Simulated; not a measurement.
# MgBr2: computed property card

MgBr$_{2}$:
```cif
data_Br2Mg
_chemical_formula_sum 'Mg1 Br2'
_space_group_name_H-M_alt 'P-3m1'
_space_group_IT_number 164
_space_group_name_Hall '-P 3 2"'
_cell_length_a 3.83557
_cell_length_b 3.83557
_cell_length_c 6.34222
_cell_angle_alpha 90.000
_cell_angle_beta 90.000
_cell_angle_gamma 120.000
loop_
_atom_site_label
_atom_site_type_symbol
_atom_site_symmetry_multiplicity
_atom_site_Wyckoff_symbol
_atom_site_fract_x
_atom_site_fract_y
_atom_site_fract_z
_atom_site_occupancy
Mg1 Mg 1 a 0.00000 0.00000 0.00000 1
Br1 Br 2 d 0.33333 0.66667 0.23611 1
```

Space group P-3m1 (No. 164), CdI2 type; conventional cell a = b = 3.836 Å, c = 6.342 Å, α = β = 90.00°, γ = 120.00°.

Method: the unnamed program at the r²SCAN+D4 level (PAW). Geometry: relaxed at this level of theory. Other levels are named where they apply.

Cell and energy:

| Quantity | Result |
|---|---|
| Volume per atom | 26.93 Å³ |
| Density | 3.78 g/cm³ |
| Formation energy from the elements (no fitted shifts) | -1.72 eV/atom |

Electronic structure:

| Quantity | Result |
|---|---|
| Band gap | 5.22 eV (direct) |
| Valence-band maximum | at Γ |
| Conduction-band minimum | at Γ |
| Electron effective mass | 0.28, 0.28, 0.35 mₑ (principal values) |
| Electron effective mass with spin–orbit coupling | 0.28, 0.28, 0.35 mₑ (principal values) |
| Hole effective mass | 0.35, 17, 17 mₑ (principal values) |
| Hole effective mass with spin–orbit coupling | 0.43, 2.2, 2.2 mₑ (principal values) |
| HSE06 gap on the r²SCAN+D4 cell | 5.61 eV |
| Gap with spin–orbit coupling | 5.09 eV |

Charges:

| Property | Result |
|---|---|
| Bader charges | Mg +1.71, Br -0.86 e |

Measured values beside these (the calculation is for a static lattice, so differences also hold thermal and zero-point effects unless the basis says static lattice):

| quantity | measured | r²SCAN+D4 | basis and source |
|---|---|---|---|
| ΔH_f (eV/atom) | -1.81 | -1.72 | room temperature; 298 K; as given in Amanda Wang, Ryan Kingsbury, Matthew McDermott et al., Scientific Reports (2021), doi:10.1038/s41598-021-94550-5 |

The workflow started from a Materials Project entry (that database holds measured and hypothetical structures alike); the Crystallography Open Database files this formula in space group No. 164, but the cells were not matched. Its standing as an ambient phase is unchecked. The cell was relaxed with r²SCAN+D4 under the symmetry of its start; its stability against distortions is not shown here. The references are the lowest solids computed at this level, not always the standard phases. Scalar-relativistic: spin–orbit coupling is off unless named, which matters more the heavier the elements.

Potentials: the later of the program's two PAW sets.
